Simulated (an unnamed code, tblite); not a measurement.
How well does each level of theory give the band gap of chalcopyrite ZnGeP2?

Reference value: 2.05 eV (measured, temperature not stated, no zero-point or thermal correction, pseudodirect, sources range from 1.80 to 2.20; as tabulated in Rashkeev et al. (1999), arXiv:cond-mat/9809378).

```
level (code)              value (eV)  cell (Å³/atom)
-------------------  ---------------  --------------
GFN1-xTB (tblite)               0.28           22.17
GFN2-xTB (tblite)               1.29           21.21
IPEA1-xTB (tblite)              0.46           21.21
LDA+SOC (unnamed code)     1.03 (indirect)           19.96
PBE+SOC (unnamed code)     1.17 (indirect)           19.96
PBEsol+SOC (unnamed code)              [?]           19.96
HSE06+SOC (unnamed code)               [?]           19.96
```

Q: Fill in the missing entries.

A: 
- PBEsol+SOC (unnamed code), value (eV): 1.07 (indirect)
- HSE06+SOC (unnamed code), value (eV): 1.84 (indirect)

Differences against the reference: GFN1-xTB -1.77 eV, GFN2-xTB -0.76 eV, IPEA1-xTB -1.59 eV, LDA+SOC -1.02 eV, PBE+SOC -0.88 eV, PBEsol+SOC -0.98 eV, HSE06+SOC -0.21 eV.

Leaving aside GFN1-xTB, GFN2-xTB, IPEA1-xTB, which can be fitted to such values or carry a doubt: The best agreement in this table is that of HSE06+SOC (-0.21 eV). Farthest off: LDA+SOC (-1.02 eV), PBEsol+SOC (-0.98 eV). Of these only HSE06+SOC lands within 0.5 eV.

Density-functional values are differences of (generalised) Kohn–Sham levels of a static lattice; semilocal ones lie below quasiparticle gaps as a rule. Measured values hold zero-point and thermal shifts unless a correction is named. Levels without +SOC have no spin–orbit coupling; where heavier elements are present it shifts gaps, mostly down, and can invert bands.  GFN1-xTB, GFN2-xTB, IPEA1-xTB: the gap is read on the k mesh or supercell of the run alone and can be too large. GFN1-xTB, GFN2-xTB: the method was fitted mainly to molecules. IPEA1-xTB: this parameter set was refitted to ionisation energies, not structures. Values are at the measured cell (atoms relaxed with PBEsol); GFN1-xTB at the level's own equilibrium cell; GFN2-xTB at the level's own equilibrium cell; IPEA1-xTB at the level's own equilibrium cell. Cutoffs and k meshes differ between the levels. The unnamed code's density-functional and Hartree–Fock values are scalar-relativistic unless marked +SOC, with PAW data made under PBE.

Differences are worked out from the printed values.
